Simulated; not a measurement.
Zinc-blende ZnTe was calculated with PBEsol-D3(BJ) (PAW).

Run with plane-wave cutoff 520 eV, 10×10×10 k mesh, Fermi–Dirac smearing 0.01 eV, scalar-relativistic PAW data made under PBE.

The direct gap at Γ against volume; x = 100 ln(V/26.886 Å³). One gap is withheld.

```tsv
V (Å³/atom)	x	gap (eV)
25.273	-6.19	?
25.811	-4.08	1.622
26.348	-2.02	1.518
26.886	0.00	1.418
27.424	1.98	1.321
27.961	3.92	1.229
28.499	5.83	1.140
```

**Question.** Fit a straight line to the rows shown, give the volume deformation potential and predict the withheld gap.

**Answer.** Means of the 6 rows: x̄ = 0.938, ȳ = 1.3747 eV. Σ(x − x̄)(y − ȳ) = -3.3440 and Σ(x − x̄)² = 68.720, so the slope is -0.0487 eV per unit of x, and dE_g/d ln V = -4.9 eV. At x = -6.19: 1.3747 + (-0.0487) × (-6.19 − (0.938)) = 1.722 eV. The run gives 1.731 eV, 0.009 eV above the line, as the curve bends the same way over all rows.

Measured, for comparison: band gap 2.43 eV (zero-point renormalisation of 40 meV (experimental, the table's column) added back here, direct; inputs from Miglio et al. (2020), arXiv:2011.12765).

Spin–orbit coupling is not included; with these elements it can move the gap by several tenths of an eV or more.

The program is a first-principles code.
